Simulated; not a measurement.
**BH₃ (triplet): correlated methods under varied settings at scale of all distances = 1.000**

Aim: run BH₃ (triplet) at one geometry under a spread of methods and options, and see what each costs and gives.

Computed with an electronic-structure code, Gaussian basis. Level: the settings change from run to run.

8 further runs of the same task are left out: 5 that didn't finish, 3 set aside as unsound or not needed.

### Step 1. The geometry

The geometry derives from a PBE0/def2-TZVP stationary point (not a proven minimum). All distances are scaled together.

4 atoms, charge 0, spin multiplicity 3.

Atoms are counted from 1 here; the program's logs count them from 0.

Bond lengths: B1–H2 1.281 Å, B1–H3 1.186 Å, B1–H4 1.281 Å. Angles: H2–B1–H3 117.7°, H2–B1–H4 49.8°, H3–B1–H4 117.7°.

### Step 2. HF/aug-cc-pVDZ

The input, in.yaml:

```yaml
crystal:
  periodic: [false, false, false]
  atoms:
    - {symbol: B, position_ang: [-0.114887, 0.000009, 0.089052]}
    - {symbol: H, position_ang: [0.311423, 0.539087, -0.991887]}
    - {symbol: H, position_ang: [0.609492, -0.000048, 1.028622]}
    - {symbol: H, position_ang: [0.311340, -0.539134, -0.991888]}
basis:
  gaussian: {orbitals: aug-cc-pVDZ}
magnetization: {spin_polarized: false, initial_magnetization: 2}
hamiltonian: {xc: hf}
output: {forces: true, orbitals: {seedname: orbitals}}
```

Started as:

```sh
> dft run in.yaml --threads 1 --pin off --events-out ev --progress --plain --max-ram 2393MiB
```

Log:

```text
Functional definition: HF
  name "HF"
  cite "Fock, Z. Phys. 61, 126 (1930) doi:10.1007/BF01340294"
  parent pbe
  exchange = exact_x
  correlation = 0
480 factors; integrals over basis functions are off by at most 8.6e-4 eV
mean field evaluation 1: about -713.6342 eV, gradient 1.0e1 eV
mean field evaluation 2: about -713.6342 eV, gradient 1.0e1 eV
mean field evaluation 4: about -714.5492 eV, gradient 6.8e-1 eV
mean field evaluation 8: about -714.5555 eV, gradient 1.3e-3 eV
mean field -714.55552870 eV, -26.2594313365 hartree, gradient 1.0e-5 eV, S^2 2.000000; 0 other end points of the search recorded, 0 dependent functions left out
the calculation of the forces begins
reference -714.55552870 eV, -26.2594313365 hartree; 5, 3 occupied and 45, 47 virtual orbitals, 480 factors
Total energy: -714.55552870 eV, -26.2594313365 hartree
Atom 0 at    -0.114887     0.000009     0.089052 Å, force    -0.220356     0.000017     0.212871 eV/Å
Atom 1 at     0.311423     0.539087    -0.991887 Å, force     0.071771    -0.085299    -0.119393 eV/Å
Atom 2 at     0.609492    -0.000048     1.028622 Å, force     0.076801    -0.000006     0.025915 eV/Å
Atom 3 at     0.311340    -0.539134    -0.991888 Å, force     0.071784     0.085288    -0.119393 eV/Å
Dipole moment:     0.164492    -0.000013    -0.267622 e Å
```

Run time: 0.24 s. Hardware: 1 thread of Arm Neoverse V2, shared host.

### Step 3. CISDT/STO-3G

in.yaml: that of step 2 with these lines changed.

```diff
@@ -8,5 +8,7 @@
 basis:
-  gaussian: {orbitals: aug-cc-pVDZ}
+  gaussian: {orbitals: STO-3G}
 magnetization: {spin_polarized: false, initial_magnetization: 2}
-hamiltonian: {xc: hf}
-output: {forces: true, orbitals: {seedname: orbitals}}
+hamiltonian: {pseudopotentials: {relativity: none}}
+correlation: {active_space: {ras: {orbitals: [2, 2, 3], electrons: 6, max_holes: 3, max_particles: 3}, fixed_orbitals: true}}
+scf: {lower_state_search: off}
+output: {forces: true}
```

The command is unchanged.

Log:

```text
Functional definition: HF
  name "HF"
  cite "Fock, Z. Phys. 61, 126 (1930) doi:10.1007/BF01340294"
  parent pbe
  exchange = exact_x
  correlation = 0
these checks for a lower state are left out or cut short: starts, cluster_reference, orbital_swaps, neighbouring_geometries, increment
100 factors; integrals over basis functions are off by at most 1.2e-5 eV
mean field evaluation 1: about -702.9861 eV, gradient 8.6e0 eV
mean field evaluation 2: about -703.0051 eV, gradient 8.6e0 eV
mean field evaluation 4: about -703.8837 eV, gradient 3.0e-1 eV
mean field evaluation 8: about -703.8843 eV, gradient 2.0e-4 eV
mean field -703.88434852 eV, -25.8672726982 hartree, gradient 1.2e-6 eV, S^2 2.000000; 0 other end points of the search recorded, 0 dependent functions left out
reference -703.88434852 eV, -25.8672726982 hartree; 5, 3 occupied and 3, 5 virtual orbitals, 100 factors
state -705.21682845 eV, -25.9162404323 hartree
the calculation of the forces begins
Total energy: -705.21682845 eV, -25.9162404323 hartree
Atom 0 at    -0.114887     0.000009     0.089052 Å, force    -0.191731     0.000015    -0.050740 eV/Å
Atom 1 at     0.311423     0.539087    -0.991887 Å, force     0.079168     1.438133     0.295329 eV/Å
Atom 2 at     0.609492    -0.000048     1.028622 Å, force     0.033616    -0.000002    -0.539916 eV/Å
Atom 3 at     0.311340    -0.539134    -0.991888 Å, force     0.078946    -1.438146     0.295327 eV/Å
Dipole moment:     0.071604    -0.000005    -0.310219 e Å
Checks for a lower state left out: starts, cluster_reference, orbital_swaps, neighbouring_geometries, increment
```

Wall time 0.09 s (1 thread of Arm Neoverse V2, shared host).

From the report: 480 determinants.

### Step 4. CCSDT(Q) on UHF/STO-3G

The input, in.yaml:

```yaml
crystal:
  periodic: [false, false, false]
  atoms:
    - {symbol: B, position_ang: [-0.114887, 0.000009, 0.089052]}
    - {symbol: H, position_ang: [0.311423, 0.539087, -0.991887]}
    - {symbol: H, position_ang: [0.609492, -0.000048, 1.028622]}
    - {symbol: H, position_ang: [0.311340, -0.539134, -0.991888]}
basis:
  gaussian: {orbitals: STO-3G, fitting: {mean_field: def2-universal-jkfit}}
magnetization: {spin_polarized: true, initial_magnetization: 2}
correlation: {method: ccsdt_q, electrons: all}
output: {forces: true}
```

Same command.

Log:

```text
Functional definition: HF
  name "HF"
  cite "Fock, Z. Phys. 61, 126 (1930) doi:10.1007/BF01340294"
  parent pbe
  exchange = exact_x
  correlation = 0
129 factors; integrals over basis functions are off by at most 4.3e-3 eV
mean field evaluation 1: about -702.9692 eV, gradient 7.7e0 eV
mean field evaluation 2: about -703.7213 eV, gradient 3.2e0 eV
mean field evaluation 4: about -703.9087 eV, gradient 3.6e-1 eV
mean field evaluation 8: about -702.9694 eV, gradient 7.7e0 eV
mean field -703.91147346 eV, -25.8682695213 hartree, gradient 2.3e-6 eV, S^2 2.003553; 0 other end points of the search recorded, 0 dependent functions left out
reference -703.91147346 eV, -25.8682695213 hartree; 5, 3 occupied and 3, 5 virtual orbitals, 129 factors
second order -0.85647591 eV of doubles, -0.00000000 eV of singles
cycle   1  -1.14203258 eV  change   -2.9e-1 eV  update   4.4e-2
cycle   2  -1.32187478 eV  change   -1.8e-1 eV  update   1.9e-2
cycle   3  -1.33229018 eV  change   -1.0e-2 eV  update   4.2e-3
cycle   4  -1.33408853 eV  change   -1.8e-3 eV  update   9.8e-4
cycle   5  -1.33344790 eV  change    6.4e-4 eV  update   3.1e-4
cycle   6  -1.33368911 eV  change   -2.4e-4 eV  update   9.2e-5
cycle   7  -1.33363553 eV  change    5.4e-5 eV  update   2.6e-5
cycle   8  -1.33363335 eV  change    2.2e-6 eV  update   9.4e-6
cycle   9  -1.33364354 eV  change   -1.0e-5 eV  update   2.4e-6
cycle  10  -1.33363969 eV  change    3.8e-6 eV  update   7.2e-7
cycle  11  -1.33363958 eV  change    1.1e-7 eV  update   2.3e-7
perturbative correction -0.00015207 eV, -0.0000055886 hartree
the calculation of the forces begins
Total energy: -705.24526512 eV, -25.9172854606 hartree
Atom 0 at    -0.114887     0.000009     0.089052 Å, force    -0.213817     0.000017    -0.060640 eV/Å
Atom 1 at     0.311423     0.539087    -0.991887 Å, force     0.081515     1.442064     0.288458 eV/Å
Atom 2 at     0.609492    -0.000048     1.028622 Å, force     0.051010    -0.000004    -0.516274 eV/Å
Atom 3 at     0.311340    -0.539134    -0.991888 Å, force     0.081292    -1.442077     0.288456 eV/Å
Dipole moment:     0.071733    -0.000005    -0.310421 e Å
```

Wall time 3.2 s (1 thread of Arm Neoverse V2, shared host).

From the report: ⟨S²⟩ of the determinant 2.004 (pure triplet: 2.00); correlation -1.3338 eV; T1 0.004; largest double amplitude 0.07.

### Step 5. CCSDT(Q)/B on ROHF/cc-pVDZ

The input, in.yaml:

```yaml
crystal:
  periodic: [false, false, false]
  atoms:
    - {symbol: B, position_ang: [-0.114887, 0.000009, 0.089052]}
    - {symbol: H, position_ang: [0.311423, 0.539087, -0.991887]}
    - {symbol: H, position_ang: [0.609492, -0.000048, 1.028622]}
    - {symbol: H, position_ang: [0.311340, -0.539134, -0.991888]}
basis:
  gaussian: {orbitals: cc-pVDZ, point_charges: [{charge: -0.50, position_ang: [4.654, -0.609, 0.657]}]}
magnetization: {spin_polarized: false, initial_magnetization: 2}
correlation: {method: ccsdt_q_b, electrons: all}
```

Launched as before.

Log:

```text
Functional definition: HF
  name "HF"
  cite "Fock, Z. Phys. 61, 126 (1930) doi:10.1007/BF01340294"
  parent pbe
  exchange = exact_x
  correlation = 0
531 factors; integrals over basis functions are off by at most 2.1e-7 eV
mean field evaluation 1: about -713.6756 eV, gradient 1.0e1 eV
mean field evaluation 2: about -713.6762 eV, gradient 1.0e1 eV
mean field evaluation 4: about -714.5415 eV, gradient 5.1e-1 eV
mean field evaluation 8: about -714.5442 eV, gradient 2.1e-4 eV
mean field -714.54424567 eV, -26.2590166929 hartree, gradient 1.7e-6 eV, S^2 2.000000; 0 other end points of the search recorded, 0 dependent functions left out
mean field evaluation 16: about -713.7505 eV, gradient 8.5e0 eV
reference -714.54424567 eV, -26.2590166929 hartree; 5, 3 occupied and 24, 26 virtual orbitals, 531 factors
second order -2.38582619 eV of doubles, -0.04576254 eV of singles
cycle   1  -2.87084970 eV  change   -4.4e-1 eV  update   4.7e-2
cycle   2  -3.07581317 eV  change   -2.0e-1 eV  update   1.8e-2
cycle   3  -3.08392363 eV  change   -8.1e-3 eV  update   4.8e-3
cycle   4  -3.08630137 eV  change   -2.4e-3 eV  update   1.8e-3
cycle   5  -3.08532701 eV  change    9.7e-4 eV  update   6.6e-4
cycle   6  -3.08534907 eV  change   -2.2e-5 eV  update   2.4e-4
cycle   7  -3.08557486 eV  change   -2.3e-4 eV  update   9.3e-5
cycle   8  -3.08554695 eV  change    2.8e-5 eV  update   3.1e-5
cycle   9  -3.08553122 eV  change    1.6e-5 eV  update   1.1e-5
cycle  10  -3.08553555 eV  change   -4.3e-6 eV  update   4.2e-6
cycle  11  -3.08553650 eV  change   -9.5e-7 eV  update   1.7e-6
cycle  12  -3.08553580 eV  change    7.0e-7 eV  update   6.4e-7
cycle  13  -3.08553524 eV  change    5.6e-7 eV  update   2.1e-7
perturbative correction -0.00127032 eV, -0.0000466833 hartree
Total energy: -717.63105123 eV, -26.3724547049 hartree
```

Wall time 4.6 s (1 thread of Arm Neoverse V2, shared host).

From the report: correlation -3.0868 eV; T1 0.013; largest double amplitude 0.03.

(Part 1 of 2 ends here.)
